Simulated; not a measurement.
**BSi+ (triplet): inputs that go wrong**

3 inputs are run for BSi+ (triplet) as typed; the log has to tell whether the result can be used and what must change.

Method: the settings change from run to run; program: unnamed code, Gaussian basis.

10 further runs of the same task are left out: 3 that didn't finish, 7 set aside as unsound or not needed. Runs told in other sessions of the task aren't counted.

## 1. What is computed

The geometry is a PBE0/def2-TZVP stationary point (not a proven minimum).

2 atoms, charge 1, spin multiplicity 3.

Atoms are counted from 1 here; the program's logs count them from 0.

Bond lengths: Si1–B2 2.095 Å.

## 2. Input 1

in.yaml

```yaml
crystal:
  periodic: [false, false, false]
  atoms:
    - {symbol: Si, position_ang: [0.000000, 0.000000, 0.000000]}
    - {symbol: B, position_ang: [0.000000, 0.000000, 2.094900]}
basis:
  gaussian: {orbitals: STO-3G}
total_charge: 1
magnetization: {spin_polarized: false, initial_magnetization: 2}
correlation: {active_space: {window: {electrons: 2, orbitals: 200}}}
scf: {omitted_lower_state_checks: [cluster_reference]}
```

Launch:

```console
$ dft run in.yaml --threads 1 --pin off --events-out ev --progress --plain --max-ram 2393MiB
```

The log of the run:

```text
Functional definition: HF
  name "HF"
  cite "Fock, Z. Phys. 61, 126 (1930) doi:10.1007/BF01340294"
  parent pbe
  exchange = exact_x
  correlation = 0
these checks for a lower state are left out or cut short: cluster_reference
155 factors; integrals over basis functions are off by at most 4.0e-5 eV
mean field evaluation 1: about -8423.0928 eV, gradient 3.9e0 eV
mean field evaluation 2: about -8423.0999 eV, gradient 3.9e0 eV
mean field evaluation 4: about -8423.5519 eV, gradient 1.9e0 eV
mean field evaluation 8: about -8423.7424 eV, gradient 2.0e-3 eV
mean field evaluation 16: about -8422.3823 eV, gradient 5.7e-4 eV
mean field evaluation 32: about -8423.0779 eV, gradient 1.6e0 eV
mean field evaluation 64: about -8417.5668 eV, gradient 9.7e0 eV
mean field -8423.74215088 eV, -309.5668142275 hartree, gradient 4.6e-6 eV, S^2 2.000000; 11 other end points of the search recorded, 0 dependent functions left out
reference -8423.74215088 eV, -309.5668142275 hartree; 10, 8 occupied and 4, 6 virtual orbitals, 155 factors
Error: 2 electrons in 200 orbitals form no window around the highest filled level of the reference
```

Wall time 0.21 s (1 thread of Arm Neoverse V2, shared host).

**Diagnosis.** The run stopped with an error. The active window can't be built from these electrons and orbitals. To mend it, choose counts that fit the spin, the electrons and the basis.

## 3. Input 2

in.yaml

```yaml
crystal:
  periodic: [false, false, false]
  atoms:
    - {symbol: Si, position_ang: [0.000000, 0.000000, 0.000000]}
    - {symbol: B, position_ang: [0.000000, 0.000000, 3.958733]}
basis:
  gaussian: {orbitals: cc-pVDZ}
total_charge: 1
magnetization: {spin_polarized: false, initial_magnetization: 2}
correlation: {active_space: {window: {electrons: 6, orbitals: 4}, states: [{multiplicity: 3, weights: [0.5, 0.5, 0.5]}]}}
accuracy: high
output: {forces: true}
```

Launched as before.

The log of the run, cut to the lines that bear on the results:

```text
Functional definition: HF
  name "HF"
  cite "Fock, Z. Phys. 61, 126 (1930) doi:10.1007/BF01340294"
  parent pbe
[...]
586 factors; integrals over basis functions are off by at most 2.6e-9 eV
[...]
mean field -8520.18949310 eV, -313.1111886795 hartree, gradient 2.2e-8 eV, S^2 2.000000; 18 other end points of the search recorded, 0 dependent functions left out
reference -8520.18949310 eV, -313.1111886795 hartree; 10, 8 occupied and 22, 24 virtual orbitals, 586 factors
state -8519.85902847 eV, -313.0990443285 hartree
state -8513.55724746 eV, -312.8674581479 hartree
state -8513.30226707 eV, -312.8580877913 hartree
[...]
Total energy: -8515.57284767 eV, -312.9415300893 hartree
Atom 0 at     0.000000     0.000000     0.000000 Å, force     0.000000    -0.000000     0.286778 eV/Å
Atom 1 at     0.000000     0.000000     3.958733 Å, force    -0.000000     0.000000    -0.286778 eV/Å
Dipole moment:     0.000000     0.000000     0.440794 e Å
```

It took 3.4 s on 1 thread of Arm Neoverse V2, shared host.

What is wrong: The run converged, which proves nothing about the input. The coordinates are scaled by the bohr-ångström factor. The shortest distance is 3.96 Å, against 2.09 Å in the geometry of step 1. Its energy belongs to another geometry. To mend it, restore the coordinates in ångström.

## 4. Input 3

in.yaml

```yaml
crystal:
  periodic: [false, false, false]
  atoms:
    - {symbol: Si, position_ang: [0.000000, 0.000000, 0.000000]}
    - {symbol: B, position_ang: [0.000000, 0.000000, 2.094900]}
basis:
  gaussian: {orbitals: cc-pVTZ}
total_charge: 1
magnetization: {spin_polarized: false, initial_magnetization: 2}
correlation: {active_space: {window: {electrons: 4, orbitals: 4}, states: [{multiplicity: 3, irrep: T2g, weights: [1]}]}}
scf: {omitted_lower_state_checks: [cluster_reference]}
```

The command is unchanged.

The log of the run:

```text
Functional definition: HF
  name "HF"
  cite "Fock, Z. Phys. 61, 126 (1930) doi:10.1007/BF01340294"
  parent pbe
  exchange = exact_x
  correlation = 0
these checks for a lower state are left out or cut short: cluster_reference
732 factors; integrals over basis functions are off by at most 2.0e-7 eV
mean field evaluation 1: about -8520.5548 eV, gradient 5.6e0 eV
mean field evaluation 2: about -8520.5607 eV, gradient 5.6e0 eV
mean field evaluation 4: about -8520.7420 eV, gradient 1.1e0 eV
mean field evaluation 8: about -8520.7726 eV, gradient 2.5e-1 eV
mean field evaluation 16: about -8520.7744 eV, gradient 3.4e-4 eV
mean field evaluation 32: about -8520.7745 eV, gradient 2.3e-2 eV
mean field evaluation 64: about -8520.7745 eV, gradient 4.5e-3 eV
mean field evaluation 96: about -8520.7745 eV, gradient 2.7e-6 eV
mean field evaluation 128: about -8521.5137 eV, gradient 4.9e0 eV
mean field evaluation 160: about -8520.6688 eV, gradient 5.3e0 eV
mean field evaluation 192: about -8520.7745 eV, gradient 1.8e-4 eV
mean field -8521.84766059 eV, -313.1721252108 hartree, gradient 2.4e-6 eV, S^2 2.000000; 15 other end points of the search recorded, 0 dependent functions left out
reference -8521.84766059 eV, -313.1721252108 hartree; 10, 8 occupied and 54, 56 virtual orbitals, 732 factors
Error: the irrep T2g is not accepted for these orbitals, which take A1, B1, B2, A2, or 1 to 4
```

It took 2.6 s on 1 thread of Arm Neoverse V2, shared host.

What is wrong: The run stopped with an error. The symmetry label isn't among those of the (sub)group in which the program labels its orbitals. Fix: name an irrep that the log lists.

## 5. How the runs ended

| input | level | ended | cause | time |
| --- | --- | --- | --- | --- |
| 1 | CASSCF(2,200)/STO-3G | stopped by an error | the active window can't be built from these electrons and orbitals | 0.21 s |
| 2 | CASSCF(6,4)/cc-pVDZ | converged | the coordinates are scaled by the bohr-ångström factor | 3.4 s |
| 3 | CASSCF(4,4)/cc-pVTZ | stopped by an error | the symmetry label isn't among those of the (sub)group in which the program labels its orbitals | 2.6 s |

2 stopped by an error, 1 converged. The input that converges on a wrong geometry or spin is the dangerous one: no error points at it, so geometry and ⟨S²⟩ have to be checked.
